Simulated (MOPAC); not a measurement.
**C5H10 (trans-2-pentene) at PM3**

Wanted: a geometry optimisation of C5H10 (trans-2-pentene). 

Program for the calculation: MOPAC 23.2.5.

4 further runs of the same task are left out: 4 set aside as unsound or not needed.

## Step 1: The system as given

C5H10 has 15 atoms, charge 0, and is taken as a singlet. As SMILES, `C/C=C/CC`. All atoms were displaced at random from a relaxed shape. The run starts from this shape.

Bond lengths: C1–C2 1.485 Å, C2–C3 1.327 Å, C3–C4 1.483 Å, C4–C5 1.515 Å, C1–H6 1.095 Å, C1–H7 1.098 Å, C1–H8 1.087 Å, C2–H9 1.078 Å, C3–H10 1.086 Å, C4–H11 1.097 Å, C4–H12 1.061 Å, C5–H13 1.091 Å, C5–H14 1.073 Å, C5–H15 1.113 Å. Some angles: C1–C2–C3 125.8°, C2–C3–C4 125.6°, C3–C4–C5 111.5°, C1–C2–H9 115.7°, C3–C2–H9 118.4°, C2–C1–H6 111.6°, C2–C1–H7 109.7°, C2–C1–H8 111.7°, C2–C3–H10 118.2°, C4–C3–H10 116.1°.

## Step 2: A geometry optimisation at PM3

File input.mop:

```
PM3 DISP PRECISE CYCLES=300 MULLIK GNORM=0.02 AUX(PRECISION=6) T=10M THREADS=1

C/C=C/CC
C -0.853336 1 -2.126034 1 1.144492 1
C 0.082485 1 -1.209406 1 0.444394 1
C -0.261272 1 -0.140624 1 -0.263812 1
C 0.677428 1 0.778553 1 -0.952295 1
C 0.469037 1 2.213651 1 -0.514730 1
H -1.891267 1 -1.787838 1 1.055554 1
H -0.598385 1 -2.171348 1 2.211998 1
H -0.817428 1 -3.130066 1 0.729336 1
H 1.127643 1 -1.464029 1 0.514498 1
H -1.313845 1 0.122105 1 -0.318984 1
H 0.465551 1 0.716023 1 -2.027192 1
H 1.673961 1 0.449990 1 -0.791842 1
H -0.553225 1 2.547981 1 -0.698138 1
H 1.148702 1 2.871473 1 -1.021144 1
H 0.653709 1 2.309092 1 0.578552 1
```

On the command line:

```console
mopac input.mop
```

Q: Predict the results. Wanted: total energy at the end; dipole moment; HOMO energy; LUMO energy; HOMO–LUMO gap; heat of formation.

Answer, from the run:

Level: PM3.

| quantity | value |
| --- | --- |
| total energy at the end | -27.44844 Eh |
| dipole moment | 0.03 D |
| HOMO energy | -9.70 eV |
| LUMO energy | 1.13 eV |
| HOMO–LUMO gap | 10.82 eV |
| heat of formation | -8.8 kcal/mol |

In words: At the final geometry: Bond lengths: C1–C2 1.479 Å, C2–C3 1.334 Å, C3–C4 1.488 Å, C4–C5 1.514 Å, C1–H6 1.098 Å, C1–H7 1.098 Å, C1–H8 1.098 Å, C2–H9 1.097 Å, C3–H10 1.098 Å, C4–H11 1.109 Å, C4–H12 1.109 Å, C5–H13 1.098 Å, C5–H14 1.097 Å, C5–H15 1.098 Å. Some angles: C1–C2–C3 123.1°, C2–C3–C4 123.0°, C3–C4–C5 111.3°, C1–C2–H9 115.9°, C3–C2–H9 121.0°, C2–C1–H6 113.0°, C2–C1–H7 110.5°, C2–C1–H8 110.5°, C2–C3–H10 121.1°, C4–C3–H10 115.9°. The optimisation took 77 steps and changed the energy by -0.102 eV. Mulliken charges run from -0.30 on C5 to +0.19 on H10. The measured heat of formation at 298 K is -7.6 kcal/mol (CRC Handbook of Chemistry and Physics); the method is off by -1.2 kcal/mol.

**Sources of the measured values.**

CRC Handbook of Chemistry and Physics quotes, for the gas at 298.15 K: heat of formation -7.6 kcal/mol.

Cost: the MOPAC run behind this (15 atoms in its input) took 0.22 s of wall time on one thread of Arm Neoverse V1. The host was shared with other jobs.
